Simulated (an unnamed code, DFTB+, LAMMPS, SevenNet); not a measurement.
How well does each level of theory give the cohesive energy of hcp Ru?

Reference value: 6.8 eV/atom (measured, finite-temperature (and zero-point) corrections as in the cited sets; as tabulated in Jana et al. (2018), arXiv:1807.00350).

```
level (code)                    value (eV/atom)  cell (Å³/atom)  error (eV/atom)
------------------------------  ---------------  --------------  ---------------
Lennard-Jones uff-vdw (LAMMPS)             0.02           16.88            -6.78
GFN1-xTB as cut by DFTB+                   8.22           14.24            +1.42
SevenNet-0                                 6.64           13.95            -0.16
PBE (unnamed code)                               6.76           13.77            -0.04
rVV10 (unnamed code)                             6.89           14.13            +0.09
r²SCAN-D4 (unnamed code)                         6.47           13.42            -0.33
PBE0 (unnamed code)                              5.22           13.19            -1.58
```

Leaving aside Lennard-Jones uff-vdw (doubt noted below), GFN1-xTB as cut by DFTB+ (doubt noted below), SevenNet-0 (doubt noted below), PBE0 (doubt noted below): Once the reference is moved by up to 0.03 eV/atom (a margin picked here for doubts on the reference and the settings) and values within 0.03 eV/atom count as equal, the nearest can be PBE (-0.04 eV/atom) or rVV10 (+0.09 eV/atom). Among them r²SCAN-D4 (-0.33 eV/atom) misses by most. Within 0.5 eV/atom: PBE, rVV10, r²SCAN-D4.

In the unnamed-code rows free atoms are spin-polarised, in the lowest state found, without spin–orbit coupling. That state was started from a moment of 2 μB at PBE and rVV10, and of 4 μB at r²SCAN-D4 and PBE0. The real Ru atom has four unpaired electrons in its ground state, so the PBE and rVV10 values, and their closeness to the measured one, rest partly on a different atomic state.  Lennard-Jones uff-vdw: this is a force field's van der Waals term alone, without bonds or charges. GFN1-xTB as cut by DFTB+: the free atoms are run in the same model without spin. GFN1-xTB as cut by DFTB+: the method was fitted mainly to molecules. GFN1-xTB as cut by DFTB+: codes differ in how they cut the long-range tail of xTB's charge interaction in a crystal, so the value belongs to this code. SevenNet-0: free atoms can lie outside what these potentials were trained on. PBE0: the free atom's electronic state is in doubt. Each level is taken at its own relaxed cell. Cutoffs and k meshes differ between the levels. The unnamed code's density-functional and Hartree–Fock values are scalar-relativistic unless marked +SOC, with PAW data made under PBE.

Machine-learned potentials (SevenNet-0) are trained on DFT data: a solid inside that data is no test of them.

Differences are worked out from the printed values.
